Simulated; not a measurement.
With r²SCAN in a plane-wave PAW code, YN in the rock salt structure (Fm-3m) relaxes to a = 4.896 Å. Y has 6 nearest neighbours from 2.45 Å (octahedral); N has 6 nearest neighbours from 2.45 Å (octahedral). Its formation energy from the elements is -1.97 eV/atom, with no fitted shifts.

The Kohn–Sham gap is 0.58 eV (indirect). The valence maximum lies at Γ and the conduction minimum at X (3 equivalent valleys). Electrons at the band edge weigh 0.15, 0.15, 1.3 mₑ (principal values).

The bulk modulus is 169 GPa.

Measured, for comparison: a (Å) 4.877 [temperature not stated; as given in G. Soto, M.G. Moreno-Armenta, A. Reyes-Serrato, Computational Materials Science (2007), arXiv:cond-mat/0703568] against 4.896; ΔH_f (eV/atom) -1.55 [room temperature; 298 K; as given in Rico Friedrich, Stefano Curtarolo, The Journal of Chemical Physics (2024), arXiv:2310.18187] against -1.97. The calculation is for a static lattice.

The r²SCAN relaxation kept the symmetry of its start. The run is not spin-polarised. The references are the lowest solids computed at this level, not always the standard phases (solids in place of the gases). Scalar-relativistic: spin–orbit coupling is off unless named, which matters more the heavier the elements.

Potentials: the later of the program's two PAW sets.
